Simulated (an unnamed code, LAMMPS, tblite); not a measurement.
## How well does each level of theory give the elastic constant C12 of wurtzite ZnS (high-temperature phase)?

Reference value: 66.3 GPa (measured, temperature not stated, no zero-point or thermal correction; as tabulated in Grünwald et al. (2012), arXiv:1201.2992).

Question: Put these levels in order of the elastic constant C12 that they give for wurtzite ZnS (high-temperature phase), smallest first: GFN2-xTB (tblite), LDA (unnamed code), PBE (unnamed code), PBE0 (unnamed code), ionic model grunwald2012 (rigid ions, LAMMPS).

Answer: GFN2-xTB (34.2 GPa), PBE (51.2 GPa), PBE0 (56.9 GPa), LDA (65.7 GPa), ionic model grunwald2012 (68.4 GPa)

Unless a cell is named, each level is at its own relaxed cell (ionic model grunwald2012 20.52, GFN2-xTB 20.99, LDA 18.58, PBE 20.18, PBE0 19.92 Å³/atom).

Differences against the reference: ionic model grunwald2012 +3.2 %, GFN2-xTB -48 %, LDA -0.9 %, PBE -23 %, PBE0 -14.2 %.

The reference isn't brought to a static lattice, while the calculations are for one, so the differences are not the levels' errors alone.  GFN2-xTB: the method was fitted mainly to molecules. GFN2-xTB: the run uses a supercell at the zone centre in place of a k mesh. Each level is taken at its own relaxed cell. K meshes differ between the levels. The unnamed code's density-functional and Hartree–Fock values are scalar-relativistic unless marked +SOC, with PAW data made under PBE.

Empirical potentials (ionic model grunwald2012) are fitted to chosen data: where that held the value shown, agreement is built in, and what lay outside the fit can be far off.

Differences are worked out from the printed values.
